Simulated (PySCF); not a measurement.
H$_{2}$O, triplet, at the geometry of the source list (a higher spin typed on purpose: for a closed-shell molecule this is an excited state); M06L/def2-SVP run with PySCF.

PySCF was given this input:
```python
from pyscf import gto, scf, dft

mol = gto.M(
    atom='''
O     0.00700000    0.37900000   -0.00000000
H    -0.77590000   -0.17530000   -0.00000000
H     0.76890000   -0.20370000    0.00000000
''',
    basis='def2-svp',
    spin=2,
    verbose=4,
)

mf = dft.UKS(mol)
mf.xc = 'm06l'
mf.kernel()
mf.analyze()
```

What the program printed (banner, timings and long lists left out):

```
PySCF version 2.14.0

[INPUT] verbose = 4
[INPUT] num. atoms = 3
[INPUT] num. electrons = 10
[INPUT] charge = 0
[INPUT] spin (= nelec alpha-beta = 2S) = 2
[INPUT] symmetry False subgroup None
[INPUT] Mole.unit = angstrom
[INPUT] Symbol           X                Y                Z      unit          X                Y                Z       unit  Magmom
[...]
nuclear repulsion = 9.16927409405408
number of shells = 12
number of NR pGTOs = 38
number of NR cGTOs = 24
basis = def2-svp
ecp = {}

******** <class 'pyscf.dft.uks.UKS'> ********
method = UKS
initial guess = minao
damping factor = 0
level_shift factor = 0
DIIS = <class 'pyscf.scf.diis.CDIIS'>
diis_start_cycle = 1
diis_space = 8
diis_damp = 0
SCF conv_tol = 1e-09
SCF conv_tol_grad = None
SCF max_cycles = 50
direct_scf = True
direct_scf_tol = 1e-13
number electrons alpha = 6  beta = 4
XC library pyscf.dft.libxc version 7.1.2
    S. Lehtola, C. Steigemann, M. J. T. Oliveira, and M. A. L. Marques,  SoftwareX 7, 1–5 (2018)
XC functionals = m06l
    Y. Zhao and D. G. Truhlar,  J. Chem. Phys. 125, 194101 (2006)
    Y. Zhao and D. G. Truhlar,  J. Chem. Phys. 125, 194101 (2006)
    Y. Zhao and D. G. Truhlar,  Theor. Chem. Acc. 120, 215 (2008)
radial grids:
    Treutler-Ahlrichs [JCP 102, 346 (1995); DOI:10.1063/1.469408] (M4) radial grids

becke partition: Becke, JCP 88, 2547 (1988); DOI:10.1063/1.454033
pruning grids: <function nwchem_prune>
grids dens level: 3
symmetrized grids: False
atomic radii adjust function: <function treutler_atomic_radii_adjust>
small_rho_cutoff = 0
Set gradient conv threshold to 3.16228e-05
tot grids = 33704
init E= -76.2844317185026

cycle= 1 E= -76.051384541041  delta_E= 0.233  |g|= 0.117  |ddm|= 2.15

cycle= 2 E= -76.0557616170542  delta_E= -0.00438  |g|= 0.0672  |ddm|= 0.199

cycle= 3 E= -76.0570511032481  delta_E= -0.00129  |g|= 0.0354  |ddm|= 0.0874

cycle= 4 E= -76.0575341550227  delta_E= -0.000483  |g|= 0.00223  |ddm|= 0.036

cycle= 5 E= -76.0575367056959  delta_E= -2.55e-06  |g|= 0.00049  |ddm|= 0.00257

cycle= 6 E= -76.057536900028  delta_E= -1.94e-07  |g|= 7.71e-05  |ddm|= 0.000885

cycle= 7 E= -76.0575369052309  delta_E= -5.2e-09  |g|= 6.48e-06  |ddm|= 0.000139

cycle= 8 E= -76.0575369052602  delta_E= -2.93e-11  |g|= 1.31e-06  |ddm|= 2.26e-05

Extra cycle  E= -76.0575369052605  delta_E= -3.55e-13  |g|= 1.03e-06  |ddm|= 9.76e-06
converged SCF energy = -76.0575369052605  <S^2> = 2.0028921  2S+1 = 3.0019274
**** SCF Summaries ****
Total Energy =                         -76.057536905260520
Nuclear Repulsion Energy =               9.169274094054083
One-electron Energy =                 -121.200472994942700
Two-electron Energy =                   35.973661995628092
Two-electron Coulomb Energy =           45.179106254267538
DFT Exchange-Correlation Energy =       -9.205444258639448
**** MO energy ****
                             alpha | beta                alpha | beta
[...]
To work with the spin densities directly, `use mulliken_meta_spin()` only printing them here.

 ** Mulliken spin pop alpha/beta on meta-lowdin orthogonal AOs **
 ** Mulliken Spin Density (per AO)  **
spin_pop of  0 O 1s       -0.00001
spin_pop of  0 O 2s        0.14330
spin_pop of  0 O 3s        0.01183
spin_pop of  0 O 2px       0.00225
spin_pop of  0 O 2py       0.08029
spin_pop of  0 O 2pz       0.99778
spin_pop of  0 O 3px       0.00132
spin_pop of  0 O 3py       0.00355
spin_pop of  0 O 3pz       0.00126
spin_pop of  0 O 3dxy      0.00011
spin_pop of  0 O 3dyz      0.00049
spin_pop of  0 O 3dz^2    -0.00043
spin_pop of  0 O 3dxz      0.00000
spin_pop of  0 O 3dx2-y2    0.00003
spin_pop of  1 H 1s        0.28904
spin_pop of  1 H 2s        0.09022
spin_pop of  1 H 2px      -0.00014
spin_pop of  1 H 2py      -0.00014
spin_pop of  1 H 2pz       0.00024
spin_pop of  2 H 1s        0.28886
spin_pop of  2 H 2s        0.09018
spin_pop of  2 H 2px      -0.00014
spin_pop of  2 H 2py      -0.00014
spin_pop of  2 H 2pz       0.00024
 ** Mulliken Spin Density (per atom)  **
spin density of  0 O =      1.24178
spin density of  1 H =      0.37922
spin density of  2 H =      0.37900
 ** Mulliken pop alpha/beta on meta-lowdin orthogonal AOs **
 ** Mulliken pop       alpha | beta **
[...]
In total             6.00000 | 4.00000
 ** Mulliken atomic charges   ( Nelec_alpha | Nelec_beta ) **
charge of  0O =     -0.08258  (     4.66218      3.42040 )
charge of  1H =      0.04117  (     0.66902      0.28980 )
charge of  2H =      0.04140  (     0.66880      0.28980 )
Dipole moment(X, Y, Z, Debye):  0.01228,  0.60541, -0.00000
```
